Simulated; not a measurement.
**Al2F (sextet): one geometry, many settings**

What do other methods and options give for Al2F (sextet) at this geometry, and how long do they take?

Computed with an electronic-structure code, Gaussian basis. Level: the settings change from run to run.

32 further runs of the same task are left out: 11 for a known fault of the program, 9 that didn't finish, 12 set aside as unsound or not needed.

## Step 1: The system

The geometry is a PBE0/def2-TZVP stationary point (not a proven minimum) of the parent state, kept for this charge and spin.

3 atoms, charge 0, spin multiplicity 6.

Atoms are counted from 1 here; the program's logs count them from 0.

Bond lengths: Al1–Al2 2.338 Å, Al2–F3 1.647 Å. Angles: Al1–Al2–F3 180.0°.

## Step 2: CCSD/6-31G

Contents of in.yaml:

```yaml
crystal:
  periodic: [false, false, false]
  atoms:
    - {symbol: Al, position_ang: [0.000000, 0.000000, 2.107800]}
    - {symbol: Al, position_ang: [0.000000, 0.000000, -0.230400]}
    - {symbol: F, position_ang: [0.000000, 0.000000, -1.877400]}
basis:
  gaussian: {orbitals: 6-31G}
magnetization: {spin_polarized: true, initial_magnetization: 5}
hamiltonian: {xc: {name: PBE0}}
correlation: {method: ccsd, electrons: outside_noble_gas}
output: {forces: true}
```

On the command line:

```sh
$ dft run in.yaml --threads 1 --pin off --events-out ev --progress --plain --max-ram 2393MiB
```

The log of the run, shortened:

```text
Functional definition: PBE0
  name "PBE0"
  cite "Adamo & Barone, J. Chem. Phys. 110, 6158 (1999) doi:10.1063/1.478522"
  cite "Perdew, Burke & Ernzerhof, Phys. Rev. Lett. 77, 3865 (1996) doi:10.1103/PhysRevLett.77.3865"
  parent pbe
[...]
356 factors; integrals over basis functions are off by at most 1.3e-4 eV
[...]
mean field -15892.16029266 eV, -584.0261186622 hartree, gradient 1.3e-6 eV, S^2 8.751786; 4 other end points of the search recorded, 0 dependent functions left out
11 core orbitals not correlated: weight in the atoms' cores, before any rotation towards them, 1.000 or more for the frozen orbitals, at most 0.000 for the correlated occupied ones
reference -15862.90057381 eV, -582.9508438274 hartree; 9, 4 occupied and 15, 20 virtual orbitals, 356 factors
second order -4.73005151 eV of doubles, -0.41000115 eV of singles
cycle   1  -4.36608015 eV  change    7.4e-1 eV  update   1.5e-1
[...]
cycle  16  -4.79487175 eV  change   -2.1e-7 eV  update   3.7e-7
[...]
Total energy: -15867.69544556 eV, -583.1270521142 hartree
Atom 0 at     0.000000     0.000000     2.107800 Å, force    -0.000000    -0.000000     4.095521 eV/Å
Atom 1 at     0.000000     0.000000    -0.230400 Å, force     0.000000     0.000000    -1.273331 eV/Å
Atom 2 at     0.000000     0.000000    -1.877400 Å, force     0.000000    -0.000000    -2.822191 eV/Å
Dipole moment:     0.000000    -0.000000     0.486564 e Å
```

It took 11 s on 1 thread of Intel Xeon at 2.50GHz, shared host.

From the report: ⟨S²⟩ of the determinant 8.752 (pure sextet: 8.75); correlation -4.7949 eV; T1 0.031; largest double amplitude 0.09. The orbitals are Kohn-Sham ones, so correlation energy and T1 don't compare with those on Hartree-Fock orbitals.

## Step 3: NEVPT4(SD)(7,7)/6-31G

Contents of in.yaml:

```yaml
crystal:
  periodic: [false, false, false]
  atoms:
    - {symbol: Al, position_ang: [0.000000, 0.000000, 2.107800]}
    - {symbol: Al, position_ang: [0.000000, 0.000000, -0.230400]}
    - {symbol: F, position_ang: [0.000000, 0.000000, -1.877400]}
basis:
  gaussian: {orbitals: 6-31G}
magnetization: {spin_polarized: false, initial_magnetization: 5}
correlation: {method: fic_nevpt4_sd, electrons: outside_noble_gas, active_space: {window: {electrons: 7, orbitals: 7}, states: [{multiplicity: 6, weights: [1, 1, 1, 1]}, {multiplicity: 8, weights: [1]}]}}
accuracy: high
```

Launched as before.

The log of the run, shortened:

```text
Functional definition: HF
  name "HF"
  cite "Fock, Z. Phys. 61, 126 (1930) doi:10.1007/BF01340294"
  parent pbe
[...]
683 factors; integrals over basis functions are off by at most 3.7e-9 eV
[...]
mean field -15863.49258618 eV, -582.9725998806 hartree, gradient 5.0e-8 eV, S^2 8.750000; 13 other end points of the search recorded, 0 dependent functions left out
reference -15863.49258618 eV, -582.9725998806 hartree; 20, 15 occupied and 15, 20 virtual orbitals, 683 factors
state -15862.40176892 eV, -582.9325130857 hartree
state -15861.88821698 eV, -582.9136404001 hartree
state -15861.47363349 eV, -582.8984047376 hartree
state -15861.01926853 eV, -582.8817071336 hartree
state -15862.40176892 eV, -582.9325130857 hartree; corrected -15867.63548362 eV, -583.1248485535 hartree
state -15861.88821698 eV, -582.9136404001 hartree; corrected -15866.98526654 eV, -583.1009535163 hartree
state -15861.47363349 eV, -582.8984047376 hartree; corrected -15866.00412238 eV, -583.0648971337 hartree
state -15861.01926853 eV, -582.8817071336 hartree; corrected -15864.82843041 eV, -583.0216912506 hartree
state -15856.89127934 eV, -582.7300063287 hartree
state -15856.89127934 eV, -582.7300063287 hartree; corrected -15860.07641028 eV, -582.8470577319 hartree
Total energy: -15865.10594265 eV, -583.0318896372 hartree
```

Wall time 28 s (1 thread of Intel Xeon at 2.50GHz, shared host).

From the report: 25 determinants; active occupations (of the averaged states) 1.39, 1.38, 1.00, 1.00, 0.97, 0.64, 0.62.

## Step 4: NEVPT4(SD)(7,7)/STO-3G

Contents of in.yaml:

```yaml
crystal:
  periodic: [false, false, false]
  atoms:
    - {symbol: Al, position_ang: [0.000000, 0.000000, 2.107800]}
    - {symbol: Al, position_ang: [0.000000, 0.000000, -0.230400]}
    - {symbol: F, position_ang: [0.000000, 0.000000, -1.877400]}
basis:
  gaussian: {orbitals: STO-3G}
magnetization: {spin_polarized: false, initial_magnetization: 5}
hamiltonian: {pseudopotentials: {relativity: scalar}}
correlation: {method: fic_nevpt4_sd, electrons: outside_noble_gas, active_space: {window: {electrons: 7, orbitals: 7}}}
```

The command is unchanged.

The log of the run, shortened:

```text
Functional definition: HF
  name "HF"
  cite "Fock, Z. Phys. 61, 126 (1930) doi:10.1007/BF01340294"
  parent pbe
[...]
256 factors; integrals over basis functions are off by at most 8.0e-5 eV
[...]
mean field -15682.29087531 eV, -576.3135598291 hartree, gradient 1.6e-6 eV, S^2 8.750000; 17 other end points of the search recorded, 0 dependent functions left out
reference -15682.29087531 eV, -576.3135598291 hartree; 20, 15 occupied and 3, 8 virtual orbitals, 256 factors
state -15682.82466097 eV, -576.3331760901 hartree
state -15682.82466097 eV, -576.3331760901 hartree; corrected -15683.41789853 eV, -576.3549771684 hartree
state -15681.78053320 eV, -576.2948051025 hartree
state -15681.78053320 eV, -576.2948051025 hartree; corrected -15682.75727028 eV, -576.3306995283 hartree
state -15682.82466097 eV, -576.3331760901 hartree; corrected -15683.41789853 eV, -576.3549771684 hartree
Total energy: -15683.41789853 eV, -576.3549771684 hartree
Relativity: scalar
```

Wall time 18 s (1 thread of Intel Xeon at 2.50GHz, shared host).

From the report: 21 determinants; active occupations 1.97, 1.00, 1.00, 1.00, 1.00, 1.00, 0.03.

## Step 5: NEVPT2(13,9)/def2-SVP

Contents of in.yaml:

```yaml
crystal:
  periodic: [false, false, false]
  atoms:
    - {symbol: Al, position_ang: [0.000000, 0.000000, 2.107800]}
    - {symbol: Al, position_ang: [0.000000, 0.000000, -0.230400]}
    - {symbol: F, position_ang: [0.000000, 0.000000, -1.877400]}
basis:
  gaussian: {orbitals: def2-SVP}
magnetization: {spin_polarized: false, initial_magnetization: 5}
correlation: {method: sc_nevpt2, electrons: valence, active_space: {window: {electrons: 13, orbitals: 9}}}
accuracy: high
```

The command is unchanged.

The log of the run, shortened:

```text
Functional definition: HF
  name "HF"
  cite "Fock, Z. Phys. 61, 126 (1930) doi:10.1007/BF01340294"
  parent pbe
[...]
842 factors; integrals over basis functions are off by at most 3.4e-9 eV
[...]
mean field -15859.83355771 eV, -582.8381330644 hartree, gradient 3.3e-8 eV, S^2 8.750000; 15 other end points of the search recorded, 0 dependent functions left out
reference -15859.83355771 eV, -582.8381330644 hartree; 20, 15 occupied and 30, 35 virtual orbitals, 842 factors
state -15859.83574873 eV, -582.8382135831 hartree
state -15859.83574873 eV, -582.8382135831 hartree; corrected -15865.21674897 eV, -583.0359616945 hartree
state -15856.83663699 eV, -582.7279982593 hartree
state -15856.83663699 eV, -582.7279982593 hartree; corrected -15861.87283876 eV, -582.9130752610 hartree
state -15859.83574873 eV, -582.8382135831 hartree; corrected -15865.21674897 eV, -583.0359616945 hartree
Total energy: -15865.21674897 eV, -583.0359616945 hartree
```

It took 49 s on 1 thread of Intel Xeon at 2.50GHz, shared host.

From the report: 40 determinants; active occupations 2.00, 2.00, 2.00, 2.00, 1.00, 1.00, 1.00, 1.00, 1.00.

## Step 6: CCSD(T) on ROHF/6-31G

Changes to in.yaml since step 5:

```diff
@@ -7,5 +7,5 @@
 basis:
-  gaussian: {orbitals: def2-SVP}
+  gaussian: {orbitals: 6-31G}
 magnetization: {spin_polarized: false, initial_magnetization: 5}
-correlation: {method: sc_nevpt2, electrons: valence, active_space: {window: {electrons: 13, orbitals: 9}}}
+correlation: {method: ccsd_t, electrons: valence}
 accuracy: high
```

The command is unchanged.

The log of the run, shortened:

```text
Functional definition: HF
  name "HF"
  cite "Fock, Z. Phys. 61, 126 (1930) doi:10.1007/BF01340294"
  parent pbe
[...]
683 factors; integrals over basis functions are off by at most 3.7e-9 eV
[...]
mean field -15863.49258618 eV, -582.9725998806 hartree, gradient 5.0e-8 eV, S^2 8.750000; 15 other end points of the search recorded, 0 dependent functions left out
[...]
determinant -15863.49258618 eV, -582.9725998806 hartree, with singles and doubles -15867.81639664 eV, -583.1314969842 hartree
determinant -15863.33221664 eV, -582.9667064086 hartree, with singles and doubles -15867.35030240 eV, -583.1143683370 hartree
determinant -15861.93671860 eV, -582.9154228016 hartree, with singles and doubles -15865.77180396 eV, -583.0563595890 hartree
determinant -15861.19753436 eV, -582.8882582819 hartree, with singles and doubles -15864.91078655 eV, -583.0247177829 hartree
[...]
determinant -15860.14255922 eV, -582.8494886606 hartree, with singles and doubles -15863.44213950 eV, -582.9707459993 hartree
determinant -15863.49258618 eV, -582.9725998806 hartree, with singles and doubles -15867.81899847 eV, -583.1315925997 hartree
determinant -15863.33221664 eV, -582.9667064086 hartree, with singles and doubles -15867.35191830 eV, -583.1144277200 hartree
[...]
11 core orbitals not correlated: weight in the atoms' cores, before any rotation towards them, 1.000 or more for the frozen orbitals, at most 0.000 for the correlated occupied ones
reference -15863.49258618 eV, -582.9725998806 hartree; 9, 4 occupied and 15, 20 virtual orbitals, 683 factors
second order -4.17461799 eV of doubles, -0.01582733 eV of singles
cycle   1  -4.32640897 eV  change    3.3e-6 eV  update   2.9e-6
[...]
cycle  13  -4.32640691 eV  change  -8.0e-10 eV  update  7.5e-10
perturbative correction -0.09808977 eV, -0.0036047326 hartree
Total energy: -15867.91708285 eV, -583.1351971344 hartree
```

Run time: 46 s. Hardware: 1 thread of Intel Xeon at 2.50GHz, shared host.

From the report: correlation -4.4245 eV; T1 0.026; largest double amplitude 0.10.

## Step 7: The runs in one table

```tsv
level	correlated	functions	energy (eV)	time
CCSD/6-31G (on PBE0 orbitals)	outside noble gas	35	-15867.6954	11 s
NEVPT4(SD)(7,7)/6-31G (mean of several states)	outside noble gas	35	-15865.1059	28 s
NEVPT4(SD)(7,7)/STO-3G (relativity set)	outside noble gas	23	-15683.4179	18 s
NEVPT2(13,9)/def2-SVP	valence	50	-15865.2167	49 s
CCSD(T) on ROHF/6-31G	valence	35	-15867.9171	46 s
```

## Step 8: Summary of results

| quantity | value |
| --- | --- |
| runs | 5 |
| quickest | CCSD/6-31G (on PBE0 orbitals), 11 s |
| slowest | NEVPT2(13,9)/def2-SVP, 49 s |

In words: Total energies in different bases, with other cores or another treatment of relativity can't be set against each other. NEVPT2(13,9)/def2-SVP took 4 times as long as CCSD/6-31G (on PBE0 orbitals); the jobs differ in more than the method.
